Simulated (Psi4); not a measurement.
# CH (SMILES [CH]): U-wB97M-V/cc-pVTZ (sweep point 5)

What is the vertical doublet–quartet gap of CH at U-wB97M-V/cc-pVTZ (sweep point 5)? 

The calculation is run with Psi4 1.11.

4 further runs of the same task are left out: 4 set aside as unsound or not needed.

**Experimental background.**

**Q: What was measured, and how?**

A: Both sources treat gas-phase CH. One fits rovibronic lines from laboratory and stellar spectra together [1]. The other records the C²Σ⁺–X²Π bands by pulsed cavity ring-down spectroscopy in a supersonic acetylene/argon slit-jet plasma, and fits them jointly with earlier lines [2]. Uncertainties on the fitted constants are one standard deviation. Values are for ¹²CH unless ¹³CH is named.

**Q: How long is the bond?**

A: In the X²Π ground state the equilibrium length is 1.1198 Å [1]. It is 1.1037 Å in A²Δ and 1.1637 Å in B²Σ⁻ [1]; the last appears to rest on two fitted levels, v = 0 and 1.

For C²Σ⁺ the sources disagree: 1.12777 Å [1] against 1.115798 ± 0.000017 Å [2]. The second is consistent with the equilibrium rotational constant of 14.5634 ± 0.0004 cm⁻¹ [2]. The first is the length that follows from the v = 0 constant, so it appears to be an r₀ value listed as r_e, and the shorter length is the one to compare with a computed minimum.

**Q: What are the rotational constants of the individual levels?**

A: For v = 0 they are 14.19225 ± 0.00006 cm⁻¹ in X²Π, 14.57906 ± 0.00006 cm⁻¹ in A²Δ and 12.6403 ± 0.0002 cm⁻¹ in B²Σ⁻ [1]. Ground-state ¹³CH has 14.1084 ± 0.0001 cm⁻¹ [1].

For C²Σ⁺, v = 0, the two fits give 14.25572 ± 0.00009 cm⁻¹ [1] and 14.25556 ± 0.00004 cm⁻¹ [2], the latter from a larger set of lines. The constant falls to 13.5144 ± 0.0003 cm⁻¹ in v = 1 and 12.6058 ± 0.0004 cm⁻¹ in v = 2 [2].

**Q: What are the vibrational frequencies?**

A: The ground-state fundamental lies at 2732.979 ± 0.001 cm⁻¹, and at 2725.167 ± 0.002 cm⁻¹ in ¹³CH [1]. The harmonic frequency of the ground state is 2860.92 cm⁻¹ [1]. Anharmonicity thus lowers the fundamental by 128 cm⁻¹, and a harmonic calculation is to be set against the higher figure.

The harmonic frequency is 2923.38 cm⁻¹ in A²Δ [1]. In C²Σ⁺ it is 2853.17 cm⁻¹ [1] or 2853.42 ± 0.03 cm⁻¹ [2].

**Q: What are the electronic and dissociation energies?**

A: Measured between potential minima, A²Δ lies 23148.74 cm⁻¹ above the ground state [1]. C²Σ⁺ lies 31809.64 cm⁻¹ [1] or 31809.54 ± 0.01 cm⁻¹ [2] above it. The C–X origin between the v = 0 levels is at 31791.6484 ± 0.0006 cm⁻¹ [2].

The spin-orbit constant for v = 0 is 28.143 ± 0.008 cm⁻¹ in ground-state ¹³CH and −1.102 ± 0.001 cm⁻¹ in A²Δ of ¹²CH [1].

The ground-state well depth D_e is 29374 ± 10 cm⁻¹, quoted from earlier work [1]. The dissociation energy from the lowest level, D₀, is given as 27960 ± 10 cm⁻¹ [1]. The two differ by the zero-point energy and do not appear to be independent determinations.

Sources

[1] "CH in stellar atmospheres: an extensive linelist" (2014, arXiv:1410.4005)
[2] "Cavity Ring-down UV spectroscopy of the C$^2\Sigma^+$-X$^2\Pi$ electronic transition of CH" (2019, arXiv:1905.00251)

This is context; the session makes no direct comparison.

## Step 1: The system as given

CH: 2 atoms, total charge 0, spin state doublet. SMILES: `[CH]`. The shape is that of a GFN2-xTB optimisation.

Bond lengths: C1–H2 1.114 Å.

## Step 2: The energy at U-wB97M-V/cc-pVTZ (sweep point 5)

Input file ch.inp:

```
memory 1.6 GB

molecule {
  0 2
  C      0.000000     0.000000     0.000000
  H      0.000000     0.000000     1.114340
  units angstrom
  symmetry c1
}

set basis cc-pVTZ
set reference uks
set puream true
set scf_type pk
set dft_radial_points 75
set dft_spherical_points 302
set maxiter 150

e, wfn = energy("wb97m-v", return_wfn=True)
```

Launch:

```sh
$ psi4 -i ch.inp -o ch.out -n 1
```

ch.out:

```text
[...]
  Running in c1 symmetry.
[...]
  Nuclear repulsion =    2.849276938833749
[...]
  Multiplicity = 2
[...]
  Nalpha       = 4
  Nbeta        = 3
[...]
    Number of basis functions: 44
[...]
   @UKS iter   1:   -38.46306026346033   -6.38494e-01   2.85699e-03 DIIS/ADIIS
[...]
   @UKS iter   7:   -38.47314189484660   -3.21896e-08   4.69218e-07 DIIS
[...]
   @S^2 Observed:                7.519148668E-01
[...]
    Orbital Energies [Eh]
    ---------------------
    Alpha Occupied:
       1A    -10.445599     2A     -0.759192     3A     -0.423240
       4A     -0.346153
    Alpha Virtual:
       5A     -0.048089     6A      0.127442     7A      0.361852
       8A      0.384516     9A      0.388448    10A      0.438644
      11A      0.514168    12A      0.661403    13A      0.664773
      14A      0.749584    15A      0.753181    16A      1.037939
      17A      1.113492    18A      1.116961    19A      1.460657
      20A      2.028047    21A      2.070150    22A      2.110643
      23A      2.283816    24A      2.592249    25A      2.595141
[...]
  @UKS Final Energy:   -38.47314189484660
   => Energetics <=
    Nuclear Repulsion Energy =              2.8492769388337487
    One-Electron Energy =                 -56.6840422147981684
    Two-Electron Energy =                  19.2391355415515051
    DFT Exchange-Correlation Energy =      -3.9076769703213539
    Empirical Dispersion Energy =           0.0000000000000000
    VV10 Nonlocal Energy =                  0.0301648098876752
    Total Energy =                        -38.4731418948465986
[...]
 Multipole Moments:
 ------------------------------------------------------------------------------------
     Multipole            Electronic (a.u.)      Nuclear  (a.u.)        Total (a.u.)
 ------------------------------------------------------------------------------------
 L = 1.  Multiply by 2.5417464519 to convert [e a0] to [Debye]
 Dipole X            :          0.0000000            0.0000000            0.0000000
 Dipole Y            :          0.0000000            0.0000000            0.0000000
 Dipole Z            :         -0.3764247            0.9637212            0.5872965
 Magnitude           :                                                    0.5872965
[...]
```

Run time: 6.9 s. Hardware: 1 thread of Intel Xeon Platinum 8488C (Sapphire Rapids), shared host; peak memory 0.38 GiB.

## Step 3: The quartet

Input file ch.inp:

```
memory 1600 MB

molecule m {
  0 4
  C      0.000000     0.000000     0.000000
  H      0.000000     0.000000     1.114340
  symmetry c1
}

set globals {
  basis                cc-pVTZ
  reference            uks
  puream               true
  scf_type             pk
  dft_radial_points    75
  dft_spherical_points 302
  maxiter              150
}

energy_value, wavefunction = energy('wb97m-v', return_wfn=True)
```

Launch:

```sh
$ psi4 -i ch.inp -o ch.out -n 1
```

ch.out:

```text
[...]
  Running in c1 symmetry.
[...]
  Nuclear repulsion =    2.849276938833749
[...]
  Multiplicity = 4
[...]
  Nalpha       = 5
  Nbeta        = 2
[...]
    Number of basis functions: 44
[...]
   @UKS iter   1:   -38.43498924644788   -6.10423e-01   2.78547e-03 ADIIS/DIIS
[...]
   @UKS iter   7:   -38.44146128509275   -1.30206e-07   6.41601e-07 DIIS
[...]
   @S^2 Observed:                3.751164212E+00
[...]
    Orbital Energies [Eh]
    ---------------------
    Alpha Occupied:
       1A    -10.422414     2A     -0.773327     3A     -0.484485
       4A     -0.356098     5A     -0.356098
    Alpha Virtual:
       6A      0.126781     7A      0.347228     8A      0.381015
       9A      0.381015    10A      0.397548    11A      0.514726
      12A      0.644068    13A      0.644068    14A      0.740031
      15A      0.740031    16A      1.004173    17A      1.096202
      18A      1.096202    19A      1.458869    20A      2.032041
      21A      2.032041    22A      2.084663    23A      2.217143
      24A      2.569188    25A      2.569190    26A      2.659900
[...]
  @UKS Final Energy:   -38.44146128509275
   => Energetics <=
    Nuclear Repulsion Energy =              2.8492769388337487
    One-Electron Energy =                 -56.7032842728756492
    Two-Electron Energy =                  19.3177965016349127
    DFT Exchange-Correlation Energy =      -3.9352614008408184
    Empirical Dispersion Energy =           0.0000000000000000
    VV10 Nonlocal Energy =                  0.0300109481550610
    Total Energy =                        -38.4414612850927497
[...]
 Multipole Moments:
 ------------------------------------------------------------------------------------
     Multipole            Electronic (a.u.)      Nuclear  (a.u.)        Total (a.u.)
 ------------------------------------------------------------------------------------
 L = 1.  Multiply by 2.5417464519 to convert [e a0] to [Debye]
 Dipole X            :         -0.0000000            0.0000000           -0.0000000
 Dipole Y            :         -0.0000000            0.0000000           -0.0000000
 Dipole Z            :         -0.6633319            0.9637212            0.3003894
 Magnitude           :                                                    0.3003894
[...]
```

Run time: 6.6 s. Hardware: 1 thread of Intel Xeon Platinum 8488C (Sapphire Rapids), shared host; peak memory 0.37 GiB.

## Step 4: What came out

At U-wB97M-V/cc-pVTZ (sweep point 5):

```
                                        quantity         value
                           doublet: total energy  -38.47314 Eh
                          doublet: dipole moment        1.49 D
     doublet: HOMO energy (highest over α and β)      -9.42 eV
      doublet: LUMO energy (lowest over α and β)      -1.31 eV
                                   doublet: ⟨S²⟩         0.752
                           quartet: total energy  -38.44146 Eh
                          quartet: dipole moment        0.76 D
     quartet: HOMO energy (highest over α and β)      -9.69 eV
      quartet: LUMO energy (lowest over α and β)      -1.77 eV
                                   quartet: ⟨S²⟩         3.751
vertical energy of the quartet above the doublet      0.862 eV
```

What this shows: At this shape the quartet lies 0.86 eV (83.2 kJ/mol) above the doublet.
